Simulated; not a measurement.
**SiCN (quartet): inputs that go wrong at distance N2–Si3 = 1.900 Å**

1 input is run for SiCN (quartet) as typed; the log has to tell whether the result can be used and what must change.

Program: an electronic-structure code, Gaussian basis. Level of theory: the settings change from run to run. These are calculated values, not measurements.

25 further runs of the same task are left out: 5 for a known fault of the program, 2 for a mislabelled method, 11 that didn't finish, 7 set aside as unsound or not needed.

## 1. The geometry

The geometry derives from a PBE0/def2-TZVP stationary point (not a proven minimum). One bond is set to the value named and the two fragments are kept rigid.

3 atoms, charge 0, spin multiplicity 4.

Atoms are counted from 1 here; the program's logs count them from 0.

Bond lengths: C1–N2 1.181 Å, N2–Si3 1.900 Å. Angles: C1–N2–Si3 180.0°.

## 2. Try 1

in.yaml reads:

```yaml
crystal:
  periodic: [false, false, false]
  atoms:
    - {symbol: C, position_ang: [0.000000, 0.000000, -1.420733]}
    - {symbol: N, position_ang: [0.000000, 0.000000, -0.239633]}
    - {symbol: Si, position_ang: [0.000000, 0.000000, 1.660367]}
basis:
  gaussian: {orbitals: STO-3G}
magnetization: {spin_polarized: false, initial_magnetization: 3}
correlation: {method: ccsd_t, frozen_orbitals: {C: 20}}
accuracy: high
```

Started as:

```bash
$ dft run in.yaml --threads 1 --pin off --events-out ev --progress --plain --max-ram 2393MiB
```

Log:

```text
Functional definition: HF
  name "HF"
  cite "Fock, Z. Phys. 61, 126 (1930) doi:10.1007/BF01340294"
  parent pbe
  exchange = exact_x
  correlation = 0
Error: "frozen_orbitals" has no count for N
```

Run time: 0.03 s. Hardware: 1 thread of Intel Xeon 6975P-C, shared host.

What is wrong: The run was refused. The frozen-orbital counts are incomplete or too large. Fix: leave frozen_orbitals out, or give each element a count that its core has.

## 3. How the runs ended

| try | level | ended | cause | time |
| --- | --- | --- | --- | --- |
| 1 | CCSD(T) on ROHF/STO-3G | refused | the frozen-orbital counts are incomplete or too large | 0.03 s |

1 refused.
